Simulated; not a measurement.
We consider fcc Ag, described by LDA (plane waves, PAW).

Run with plane-wave cutoff 520 eV, 28×28×28 k mesh, Fermi–Dirac smearing of a width set by the program, no spin polarisation, scalar-relativistic PAW data made under PBE.

Computed at the level's own relaxed cell.

Question: Give the computed Poisson ratio, elastic constant C11, Voigt–Reuss–Hill shear modulus (Hill average), elastic constant C44 and elastic constant C12.

Answer: 
- Poisson ratio = 0.365
- elastic constant C11 = 169 GPa
- Voigt–Reuss–Hill shear modulus (Hill average) = 41.3 GPa
- elastic constant C44 = 61.9 GPa
- elastic constant C12 = 124 GPa

Measured, for comparison: elastic constant C11 131 GPa, elastic constant C44 51.1 GPa, elastic constant C12 97.3 GPa (0 K, low-temperature values given for 0 K; zero-point effects included; as tabulated in Li et al. (2021), arXiv:2102.01972). Computed (rounded) less measured: elastic constant C11 +29 %, elastic constant C44 +21 %, elastic constant C12 +27 %.

Elastic constants are with the ions relaxed.

Computed values are for the static lattice.

The result took about 8 core-minutes (a rough figure).
